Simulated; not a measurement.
**Al₂H (doublet): from Hartree-Fock to the top rungs at distance Al1–H3 = 3.588 Å, cc-pVDZ**

Aim: climb from Hartree-Fock through coupled cluster and multireference methods for Al₂H (doublet) at one geometry and basis, and see what each rung misses.

Method: cc-pVDZ, core rule «outside noble gas», up to 10 orbitals frozen; program: unnamed code, Gaussian basis.

Plan: UHF; CCSD(T) on ROHF; CCSD(T) on UHF; BCCD(T) on ROHF; CISD; CCSDT(Q) on ROHF; CCSDT(Q) on UHF; CASSCF and MRCISD+Q, 3 electrons in 3 orbitals; CASSCF and NEVPT2, 3 electrons in 3 orbitals; CASSCF and MRCISD+Q, 7 electrons in 9 orbitals; CASSCF and NEVPT2, 7 electrons in 9 orbitals.

15 further runs of the same task are left out: 13 that didn't finish, 2 set aside as unsound or not needed.

## Step 1: What is computed

The geometry derives from a PBE0/def2-TZVP stationary point (not a proven minimum). One bond is set to the value named and the two fragments are kept rigid.

3 atoms, charge 0, spin multiplicity 2.

Atoms are counted from 1 here; the program's logs count them from 0.

Bond lengths: Al1–Al2 2.677 Å.

In the tables R marks a restricted open-shell determinant and U an unrestricted one; 'valence' is the active space of 7 electrons in 9 orbitals; 'pair' is the active space of 3 electrons in 3 orbitals; energies count from the table's Hartree-Fock row.

## Step 2: UHF

Input file in.yaml:

```yaml
crystal:
  periodic: [false, false, false]
  atoms:
    - {symbol: Al, position_ang: [0.000000, 0.000000, -0.303687]}
    - {symbol: Al, position_ang: [0.000000, 0.000000, -2.980625]}
    - {symbol: H, position_ang: [0.000000, 0.000000, 3.284313]}
basis:
  gaussian: {orbitals: cc-pVDZ}
magnetization: {spin_polarized: true, initial_magnetization: 1}
hamiltonian: {xc: hf}
output: {orbitals: {seedname: orbitals}}
```

The run is started by

```bash
> dft run in.yaml --threads 1 --pin off --events-out ev --progress --plain --max-ram 2393MiB
```

What it wrote:

```text
Functional definition: HF
  name "HF"
  cite "Fock, Z. Phys. 61, 126 (1930) doi:10.1007/BF01340294"
  parent pbe
  exchange = exact_x
  correlation = 0
406 factors; integrals over basis functions are off by at most 6.9e-4 eV
mean field evaluation 1: about -13173.4428 eV, gradient 8.8e0 eV
mean field evaluation 2: about -13173.4492 eV, gradient 8.8e0 eV
mean field evaluation 4: about -13175.5334 eV, gradient 1.8e0 eV
mean field evaluation 8: about -13175.6675 eV, gradient 5.7e-1 eV
mean field evaluation 16: about -13177.7063 eV, gradient 3.7e-1 eV
mean field evaluation 32: about -13177.7845 eV, gradient 1.4e-3 eV
mean field evaluation 64: about -13177.3712 eV, gradient 8.5e-4 eV
mean field evaluation 96: about -13176.8295 eV, gradient 2.8e-6 eV
mean field evaluation 128: about -13173.4428 eV, gradient 8.8e0 eV
mean field evaluation 160: about -13177.7750 eV, gradient 1.9e-1 eV
mean field evaluation 192: about -13177.7141 eV, gradient 2.7e-1 eV
mean field evaluation 224: about -13177.4323 eV, gradient 1.8e0 eV
mean field evaluation 256: about -13177.6132 eV, gradient 4.3e-1 eV
mean field evaluation 288: about -13177.7590 eV, gradient 1.3e-1 eV
mean field evaluation 320: about -13177.6815 eV, gradient 2.4e-1 eV
mean field evaluation 352: about -13173.9565 eV, gradient 7.5e0 eV
mean field evaluation 384: about -13175.9014 eV, gradient 2.9e0 eV
mean field evaluation 416: about -13173.4428 eV, gradient 8.8e0 eV
mean field evaluation 448: about -13175.6549 eV, gradient 1.5e-5 eV
mean field -13177.78454668 eV, -484.2746498674 hartree, gradient 5.1e-6 eV, S^2 1.939797; 12 other end points of the search recorded, 0 dependent functions left out
reference -13177.78454668 eV, -484.2746498674 hartree; 14, 13 occupied and 27, 28 virtual orbitals, 406 factors
Total energy: -13177.78454668 eV, -484.2746498674 hartree
```

It took 1.6 s on 1 thread of Intel Xeon Platinum 8488C, shared host.

From the report: ⟨S²⟩ of the determinant 1.940 (pure doublet: 0.75). The determinant is far from a pure spin state, so its energy mixes those of several spin states (harmless only where they are near-degenerate, as at dissociation).

## Step 3: CCSD(T) on ROHF

in.yaml, as its differences from that of step 2:

```diff
@@ -8,4 +8,3 @@
   gaussian: {orbitals: cc-pVDZ}
-magnetization: {spin_polarized: true, initial_magnetization: 1}
-hamiltonian: {xc: hf}
-output: {orbitals: {seedname: orbitals}}
+magnetization: {spin_polarized: false, initial_magnetization: 1}
+correlation: {method: ccsd_t, electrons: outside_noble_gas}
```

Launched as before.

What it wrote (excerpt; [...] marks lines left out):

```text
Functional definition: HF
  name "HF"
  cite "Fock, Z. Phys. 61, 126 (1930) doi:10.1007/BF01340294"
  parent pbe
[...]
406 factors; integrals over basis functions are off by at most 6.9e-4 eV
[...]
mean field -13176.87076610 eV, -484.2410690503 hartree, gradient 1.2e-6 eV, S^2 0.750000; 13 other end points of the search recorded, 0 dependent functions left out
[...]
determinant -13176.87076610 eV, -484.2410690503 hartree, with singles and doubles -13180.15404093 eV, -484.3617271750 hartree
determinant -13176.37539468 eV, -484.2228644865 hartree, with singles and doubles -13180.00232326 eV, -484.3561516534 hartree
determinant -13175.59109875 eV, -484.1940421426 hartree, with singles and doubles -13180.12096050 eV, -484.3605114917 hartree
determinant -13175.59109875 eV, -484.1940421426 hartree, with singles and doubles -13180.12096165 eV, -484.3605115337 hartree
[...]
determinant -13174.59264899 eV, -484.1573497908 hartree, with singles and doubles -13180.30992498 eV, -484.3674558082 hartree
determinant -13174.59264899 eV, -484.1573497908 hartree, with singles and doubles -13180.63287319 eV, -484.3793239358 hartree
unrestricted determinant -13177.78454668 eV, -484.2746498674 hartree, S^2 1.9398
10 core orbitals not correlated: weight in the atoms' cores, before any rotation towards them, 1.000 or more for the frozen orbitals, at most 0.000 for the correlated occupied ones
reference -13175.59109875 eV, -484.1940421426 hartree; 4, 3 occupied and 27, 28 virtual orbitals, 406 factors
second order -3.13227889 eV of doubles, -0.03362965 eV of singles
cycle   1  -3.69767615 eV  change   -8.4e-1 eV  update   1.7e-1
[...]
cycle  65  -5.02708306 eV  change    4.3e-8 eV  update   4.5e-6
perturbative correction -0.35619083 eV, -0.0130897716 hartree
WARN: these amplitudes may be one of several solutions (largest doubles amplitude 0.27, level shift 1.28 eV)
Total energy: -13180.97437264 eV, -484.3918738090 hartree
```

Wall time 6.5 s (1 thread of Intel Xeon Platinum 8488C, shared host).

From the report: correlation -5.3833 eV; T1 0.275; largest double amplitude 0.27. The report flags that the cluster equations may have other roots.

## Step 4: CCSD(T) on UHF

in.yaml, as its differences from that of step 3:

```diff
@@ -8,3 +8,3 @@
   gaussian: {orbitals: cc-pVDZ}
-magnetization: {spin_polarized: false, initial_magnetization: 1}
+magnetization: {spin_polarized: true, initial_magnetization: 1}
 correlation: {method: ccsd_t, electrons: outside_noble_gas}
```

Same command.

What it wrote (excerpt; [...] marks lines left out):

```text
Functional definition: HF
  name "HF"
  cite "Fock, Z. Phys. 61, 126 (1930) doi:10.1007/BF01340294"
  parent pbe
[...]
406 factors; integrals over basis functions are off by at most 6.9e-4 eV
[...]
mean field -13177.78454668 eV, -484.2746498674 hartree, gradient 4.8e-6 eV, S^2 1.939797; 33 other end points of the search recorded, 0 dependent functions left out
determinant -13177.78454668 eV, -484.2746498674 hartree, with singles and doubles -13180.49748092 eV, -484.3743483618 hartree
determinant -13177.76463132 eV, -484.2739179912 hartree, with singles and doubles -13180.72683871 eV, -484.3827771050 hartree
determinant -13177.71067879 eV, -484.2719352726 hartree, with singles and doubles -13180.53964185 eV, -484.3758977472 hartree
determinant -13177.61033350 eV, -484.2682476509 hartree, with singles and doubles -13180.43374067 eV, -484.3720059508 hartree
[...]
determinant -13177.61033350 eV, -484.2682476509 hartree, with singles and doubles -13180.43766784 eV, -484.3721502715 hartree
determinant -13177.37119036 eV, -484.2594593028 hartree, with singles and doubles -13180.49448871 eV, -484.3742384001 hartree
determinant -13177.11272375 eV, -484.2499608302 hartree, with singles and doubles -13180.30475004 eV, -484.3672656326 hartree
[...]
10 core orbitals not correlated: weight in the atoms' cores, before any rotation towards them, 1.000 or more for the frozen orbitals, at most 0.000 for the correlated occupied ones
reference -13177.76463132 eV, -484.2739179912 hartree; 4, 3 occupied and 27, 28 virtual orbitals, 406 factors
second order -2.12600890 eV of doubles, -0.00000000 eV of singles
cycle   1  -2.96520707 eV  change    3.1e-6 eV  update   6.0e-6
cycle   2  -2.96520469 eV  change    2.4e-6 eV  update   5.1e-6
perturbative correction -0.12406769 eV, -0.0045594037 hartree
Total energy: -13180.85390370 eV, -484.3874466573 hartree
```

It took 10 s on 1 thread of Intel Xeon Platinum 8488C, shared host.

From the report: ⟨S²⟩ of the determinant 1.760 (pure doublet: 0.75); correlation -3.0893 eV; T1 0.023; largest double amplitude 0.10. The determinant is far from a pure spin state, so its energy mixes those of several spin states (harmless only where they are near-degenerate, as at dissociation).

## Step 5: BCCD(T) on ROHF

in.yaml, as its differences from that of step 4:

```diff
@@ -8,3 +8,3 @@
   gaussian: {orbitals: cc-pVDZ}
-magnetization: {spin_polarized: true, initial_magnetization: 1}
-correlation: {method: ccsd_t, electrons: outside_noble_gas}
+magnetization: {spin_polarized: false, initial_magnetization: 1}
+correlation: {method: bccd_t, electrons: outside_noble_gas}
```

Launched as before.

What it wrote (excerpt; [...] marks lines left out):

```text
Functional definition: HF
  name "HF"
  cite "Fock, Z. Phys. 61, 126 (1930) doi:10.1007/BF01340294"
  parent pbe
[...]
406 factors; integrals over basis functions are off by at most 6.9e-4 eV
[...]
mean field -13176.87076610 eV, -484.2410690503 hartree, gradient 1.2e-6 eV, S^2 0.750000; 13 other end points of the search recorded, 0 dependent functions left out
[...]
determinant -13176.87076610 eV, -484.2410690503 hartree, with singles and doubles -13180.15404093 eV, -484.3617271750 hartree
determinant -13176.37539468 eV, -484.2228644865 hartree, with singles and doubles -13180.00232326 eV, -484.3561516534 hartree
determinant -13175.59109875 eV, -484.1940421426 hartree, with singles and doubles -13180.12096050 eV, -484.3605114917 hartree
determinant -13175.59109875 eV, -484.1940421426 hartree, with singles and doubles -13180.12096165 eV, -484.3605115337 hartree
[...]
determinant -13174.59264899 eV, -484.1573497908 hartree, with singles and doubles -13180.30992498 eV, -484.3674558082 hartree
determinant -13174.59264899 eV, -484.1573497908 hartree, with singles and doubles -13180.63287319 eV, -484.3793239358 hartree
unrestricted determinant -13177.78454668 eV, -484.2746498674 hartree, S^2 1.9398
10 core orbitals not correlated: weight in the atoms' cores, before any rotation towards them, 1.000 or more for the frozen orbitals, at most 0.000 for the correlated occupied ones
reference -13175.59109875 eV, -484.1940421426 hartree; 4, 3 occupied and 27, 28 virtual orbitals, 406 factors
second order -3.13227889 eV of doubles, -0.03362965 eV of singles
cycle   1  -5.16788404 eV  change   -1.4e-1 eV  update   2.0e-1
[...]
cycle  26  -5.13135326 eV  change    3.0e-6 eV  update   4.0e-6
perturbative correction -0.13200737 eV, -0.0048511812 hartree
WARN: these amplitudes may be one of several solutions (largest doubles amplitude 0.10, level shift 1.28 eV)
Total energy: -13180.85445937 eV, -484.3874670780 hartree
```

It took 6.5 s on 1 thread of Intel Xeon Platinum 8488C, shared host.

From the report: correlation -5.2634 eV; largest double amplitude 0.10. The report flags that the cluster equations may have other roots.

## Step 6: CISD

in.yaml, as its differences from that of step 5:

```diff
@@ -9,2 +9,2 @@
 magnetization: {spin_polarized: false, initial_magnetization: 1}
-correlation: {method: bccd_t, electrons: outside_noble_gas}
+correlation: {active_space: {ras: {orbitals: [3, 1, 27], electrons: 7, max_holes: 2, max_particles: 2}, fixed_orbitals: true}}
```

Launched as before.

What it wrote (excerpt; [...] marks lines left out):

```text
Functional definition: HF
  name "HF"
  cite "Fock, Z. Phys. 61, 126 (1930) doi:10.1007/BF01340294"
  parent pbe
[...]
406 factors; integrals over basis functions are off by at most 6.9e-4 eV
[...]
mean field -13176.87076610 eV, -484.2410690503 hartree, gradient 1.2e-6 eV, S^2 0.750000; 12 other end points of the search recorded, 0 dependent functions left out
reference -13176.87076610 eV, -484.2410690503 hartree; 14, 13 occupied and 27, 28 virtual orbitals, 406 factors
state -13179.87666827 eV, -484.3515339178 hartree
Total energy: -13179.87666827 eV, -484.3515339178 hartree
```

It took 1.2 s on 1 thread of Intel Xeon Platinum 8488C, shared host.

From the report: 5,355 determinants.

## Step 7: CCSDT(Q) on ROHF

in.yaml, as its differences from that of step 6:

```diff
@@ -9,2 +9,2 @@
 magnetization: {spin_polarized: false, initial_magnetization: 1}
-correlation: {active_space: {ras: {orbitals: [3, 1, 27], electrons: 7, max_holes: 2, max_particles: 2}, fixed_orbitals: true}}
+correlation: {method: ccsdt_q, electrons: outside_noble_gas}
```

Same command.

What it wrote (excerpt; [...] marks lines left out):

```text
Functional definition: HF
  name "HF"
  cite "Fock, Z. Phys. 61, 126 (1930) doi:10.1007/BF01340294"
  parent pbe
[...]
729 factors; integrals over basis functions are off by at most 2.2e-7 eV
[...]
mean field -13176.87078876 eV, -484.2410698831 hartree, gradient 1.2e-6 eV, S^2 0.750000; 13 other end points of the search recorded, 0 dependent functions left out
[...]
determinant -13176.87078876 eV, -484.2410698831 hartree, with singles and doubles -13180.15408876 eV, -484.3617289324 hartree
determinant -13176.37542090 eV, -484.2228654501 hartree, with singles and doubles -13180.00236676 eV, -484.3561532519 hartree
determinant -13175.59108884 eV, -484.1940417785 hartree, with singles and doubles -13180.12096982 eV, -484.3605118340 hartree
determinant -13175.59108884 eV, -484.1940417785 hartree, with singles and doubles -13180.12097066 eV, -484.3605118649 hartree
[...]
determinant -13174.59265786 eV, -484.1573501168 hartree, with singles and doubles -13180.30993441 eV, -484.3674561545 hartree
determinant -13174.59265786 eV, -484.1573501168 hartree, with singles and doubles -13180.63292170 eV, -484.3793257187 hartree
unrestricted determinant -13177.78458285 eV, -484.2746511965 hartree, S^2 1.9398
10 core orbitals not correlated: weight in the atoms' cores, before any rotation towards them, 1.000 or more for the frozen orbitals, at most 0.000 for the correlated occupied ones
reference -13175.59108884 eV, -484.1940417785 hartree; 4, 3 occupied and 27, 28 virtual orbitals, 729 factors
second order -3.13236802 eV of doubles, -0.03362943 eV of singles
cycle   1  -3.69770486 eV  change   -8.4e-1 eV  update   1.8e-1
[...]
cycle  46  -5.32210306 eV  change    4.0e-7 eV  update   3.4e-7
perturbative correction -0.05118938 eV, -0.0018811750 hartree
WARN: these amplitudes may be one of several solutions (largest doubles amplitude 0.66, level shift 1.28 eV)
Total energy: -13180.96438127 eV, -484.3915066333 hartree
```

Run time: 18 s. Hardware: 1 thread of Intel Xeon Platinum 8488C, shared host; peak memory 0.26 GiB.

From the report: correlation -5.3733 eV; T1 0.162; largest double amplitude 0.66. The report flags that the cluster equations may have other roots.

## Step 8: CCSDT(Q) on UHF

in.yaml, as its differences from that of step 7:

```diff
@@ -8,3 +8,3 @@
   gaussian: {orbitals: cc-pVDZ}
-magnetization: {spin_polarized: false, initial_magnetization: 1}
+magnetization: {spin_polarized: true, initial_magnetization: 1}
 correlation: {method: ccsdt_q, electrons: outside_noble_gas}
```

Same command.

What it wrote (excerpt; [...] marks lines left out):

```text
Functional definition: HF
  name "HF"
  cite "Fock, Z. Phys. 61, 126 (1930) doi:10.1007/BF01340294"
  parent pbe
[...]
729 factors; integrals over basis functions are off by at most 2.2e-7 eV
[...]
mean field -13177.78458285 eV, -484.2746511965 hartree, gradient 5.0e-6 eV, S^2 1.939802; 33 other end points of the search recorded, 0 dependent functions left out
determinant -13177.78458285 eV, -484.2746511965 hartree, with singles and doubles -13180.49752657 eV, -484.3743500392 hartree
determinant -13177.76465074 eV, -484.2739187051 hartree, with singles and doubles -13180.72686954 eV, -484.3827782382 hartree
determinant -13177.71071295 eV, -484.2719365280 hartree, with singles and doubles -13180.53968639 eV, -484.3758993840 hartree
determinant -13177.61037505 eV, -484.2682491778 hartree, with singles and doubles -13180.43379231 eV, -484.3720078485 hartree
[...]
determinant -13177.61037505 eV, -484.2682491778 hartree, with singles and doubles -13180.43771898 eV, -484.3721521510 hartree
determinant -13177.37121646 eV, -484.2594602618 hartree, with singles and doubles -13180.49452150 eV, -484.3742396051 hartree
determinant -13177.11276357 eV, -484.2499622932 hartree, with singles and doubles -13180.30479500 eV, -484.3672672847 hartree
10 core orbitals not correlated: weight in the atoms' cores, before any rotation towards them, 1.000 or more for the frozen orbitals, at most 0.000 for the correlated occupied ones
reference -13177.76465074 eV, -484.2739187051 hartree; 4, 3 occupied and 27, 28 virtual orbitals, 729 factors
second order -2.12603106 eV of doubles, -0.00000000 eV of singles
cycle   1  -2.66548542 eV  change   -5.4e-1 eV  update   9.5e-2
[...]
cycle  11  -3.15380659 eV  change    6.9e-8 eV  update   1.4e-7
perturbative correction -0.01512214 eV, -0.0005557284 hartree
Total energy: -13180.93357948 eV, -484.3903746882 hartree
```

Wall time 25 s (1 thread of Intel Xeon Platinum 8488C, shared host).

From the report: ⟨S²⟩ of the determinant 1.760 (pure doublet: 0.75); correlation -3.1689 eV; T1 0.036; largest double amplitude 0.26. The determinant is far from a pure spin state, so its energy mixes those of several spin states (harmless only where they are near-degenerate, as at dissociation).

## Step 9: CASSCF and MRCISD+Q, 3 electrons in 3 orbitals

in.yaml, as its differences from that of step 8:

```diff
@@ -8,3 +8,3 @@
   gaussian: {orbitals: cc-pVDZ}
-magnetization: {spin_polarized: true, initial_magnetization: 1}
-correlation: {method: ccsdt_q, electrons: outside_noble_gas}
+magnetization: {spin_polarized: false, initial_magnetization: 1}
+correlation: {method: fic_mrcisd_q, electrons: outside_noble_gas, active_space: {window: {electrons: 3, orbitals: 3}}}
```

The command is unchanged.

What it wrote (excerpt; [...] marks lines left out):

```text
Functional definition: HF
  name "HF"
  cite "Fock, Z. Phys. 61, 126 (1930) doi:10.1007/BF01340294"
  parent pbe
[...]
406 factors; integrals over basis functions are off by at most 6.9e-4 eV
[...]
mean field -13176.87076610 eV, -484.2410690503 hartree, gradient 1.2e-6 eV, S^2 0.750000; 12 other end points of the search recorded, 0 dependent functions left out
reference -13176.87076610 eV, -484.2410690503 hartree; 14, 13 occupied and 27, 28 virtual orbitals, 406 factors
state -13177.67764152 eV, -484.2707211752 hartree
contracted CI cycle   1: correlation 0.00000000 eV, 0.0000000000 hartree, residual 8.53e0 eV
contracted CI cycle   2: correlation -2.77230071 eV, -0.1018801721 hartree, residual 1.63e0 eV
contracted CI cycle   3: correlation -2.88949908 eV, -0.1061871325 hartree, residual 5.68e-1 eV
contracted CI cycle   4: correlation -2.90242468 eV, -0.1066621395 hartree, residual 2.28e-1 eV
[...]
contracted CI cycle  11: correlation -3.86582030 eV, -0.1420662757 hartree, residual 4.27e-3 eV
contracted CI cycle  12: correlation -3.86582107 eV, -0.1420663039 hartree, residual 1.66e-3 eV
contracted CI cycle  13: correlation -3.86582118 eV, -0.1420663081 hartree, residual 6.27e-4 eV
contracted CI cycle  14: correlation -3.86582120 eV, -0.1420663087 hartree, residual 2.18e-4 eV
contracted CI cycle  15: correlation -3.86582120 eV, -0.1420663088 hartree, residual 9.42e-5 eV
state -13175.91485947 eV, -484.2059401297 hartree; corrected -13181.27268699 eV, -484.4028366595 hartree
state -13175.91485947 eV, -484.2059401297 hartree; corrected -13181.27268699 eV, -484.4028366595 hartree
the orbitals are reached from a further start. From the first start the search ends at -13177.67763800 eV, -484.2707210457 hartree
WARN: the results are in doubt because another end's mean lies 1.763 eV lower, and its corrected mean 0.284 eV higher
Total energy: -13181.27268699 eV, -484.4028366595 hartree
In doubt: another end's mean lies 1.763 eV lower, and its corrected mean 0.284 eV higher
```

Wall time 2 s (1 thread of Intel Xeon Platinum 8488C, shared host).

From the report: 2 determinants; active occupations 1.95, 1.00, 0.05. Mind the lines of doubt at the end of the log.

## Step 10: CASSCF and NEVPT2, 3 electrons in 3 orbitals

in.yaml, as its differences from that of step 9:

```diff
@@ -9,2 +9,2 @@
 magnetization: {spin_polarized: false, initial_magnetization: 1}
-correlation: {method: fic_mrcisd_q, electrons: outside_noble_gas, active_space: {window: {electrons: 3, orbitals: 3}}}
+correlation: {method: sc_nevpt2, electrons: outside_noble_gas, active_space: {window: {electrons: 3, orbitals: 3}}}
```

The command is unchanged.

What it wrote (excerpt; [...] marks lines left out):

```text
Functional definition: HF
  name "HF"
  cite "Fock, Z. Phys. 61, 126 (1930) doi:10.1007/BF01340294"
  parent pbe
[...]
406 factors; integrals over basis functions are off by at most 6.9e-4 eV
[...]
mean field -13176.87076610 eV, -484.2410690503 hartree, gradient 1.2e-6 eV, S^2 0.750000; 12 other end points of the search recorded, 0 dependent functions left out
reference -13176.87076610 eV, -484.2410690503 hartree; 14, 13 occupied and 27, 28 virtual orbitals, 406 factors
state -13177.67764152 eV, -484.2707211752 hartree
state -13177.67764152 eV, -484.2707211752 hartree; corrected -13180.01315774 eV, -484.3565498132 hartree
state -13175.91485947 eV, -484.2059401297 hartree
state -13175.91485947 eV, -484.2059401297 hartree; corrected -13178.67006826 eV, -484.3071921852 hartree
state -13177.67764152 eV, -484.2707211752 hartree; corrected -13180.01315774 eV, -484.3565498132 hartree
Total energy: -13180.01315774 eV, -484.3565498132 hartree
```

It took 1.6 s on 1 thread of Intel Xeon Platinum 8488C, shared host.

From the report: 5 determinants; active occupations 1.31, 1.00, 0.69.

(Part 1 of 2 ends here.)
